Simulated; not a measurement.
**Computed properties of PdS**

PdS:
```cif
data_Pd8S8
_chemical_formula_sum 'Pd8 S8'
_space_group_name_H-M_alt 'P 1'
_space_group_IT_number 1
_cell_length_a 6.51232
_cell_length_b 6.51232
_cell_length_c 6.66847
_cell_angle_alpha 90.000
_cell_angle_beta 90.000
_cell_angle_gamma 90.000
loop_
_space_group_symop_operation_xyz
  'x, y, z'
loop_
_atom_site_label
_atom_site_type_symbol
_atom_site_fract_x
_atom_site_fract_y
_atom_site_fract_z
_atom_site_occupancy
Pd1 Pd 0.53049 0.74275 0.00000 1
Pd2 Pd 0.46951 0.25725 0.00000 1
Pd3 Pd 0.25725 0.53049 0.50000 1
Pd4 Pd 0.74275 0.46951 0.50000 1
Pd5 Pd 0.00000 0.00000 0.75000 1
Pd6 Pd 0.00000 0.00000 0.25000 1
Pd7 Pd 0.50000 0.00000 0.50000 1
Pd8 Pd 0.00000 0.50000 0.00000 1
S1 S 0.19337 0.30746 0.77233 1
S2 S 0.80663 0.69254 0.22767 1
S3 S 0.69254 0.19337 0.27233 1
S4 S 0.30746 0.80663 0.72767 1
S5 S 0.80663 0.69254 0.77233 1
S6 S 0.19337 0.30746 0.22767 1
S7 S 0.30746 0.80663 0.27233 1
S8 S 0.69254 0.19337 0.72767 1
```

Space group P4_2/m (No. 84); conventional cell a = b = 6.512 Å, c = 6.668 Å, α = β = γ = 90.00°.

Method: the unnamed program at the PBE level (PAW). Geometry: relaxed at this level of theory. Other levels are named where they apply.

**Cell and energy**

```json
{
  "volume_per_atom": "17.68 Å³",
  "density": "6.50 g/cm³",
  "Formation energy from the elements (no fitted shifts)": "-0.38 eV/atom"
}
```

**Electronic structure**

```json
{
  "electronic_character": "no gap, with almost no states at the Fermi level (zero-gap or semimetallic)",
  "Density of states at the Fermi level": "0.01 states/eV per atom (mean over ±0.08 eV)"
}
```

Measured values beside these (the calculation is for a static lattice, so differences also hold thermal and zero-point effects unless the basis says static lattice):

| quantity | measured | PBE | basis and source |
|---|---|---|---|
| gap (eV) | 1.56 | 0.00 (no spin–orbit coupling) | optical gap; temperature not stated; as given in Muhammad Ali Ehsan, Huang Nay Ming, Vickie McKee et al., New Journal of Chemistry (2014), doi:10.1039/c4nj00564c |
| ΔH_f (eV/atom) | -0.37 | -0.38 | room temperature; 298 K; as given in Amanda Wang, Ryan Kingsbury, Matthew McDermott et al., Scientific Reports (2021), doi:10.1038/s41598-021-94550-5 |

The workflow started from a Materials Project entry (that database holds measured and hypothetical structures alike); the Crystallography Open Database files this formula in space group No. 84, but the cells were not matched. Its standing as an ambient phase is unchecked. The PBE relaxation kept the symmetry of its start; its stability against distortions is not shown here. No spin polarisation was allowed. The references are the lowest solids computed at this level, not always the standard phases. Spin–orbit coupling is left out wherever it is not named.

Potentials: the earlier of the program's two PAW sets.
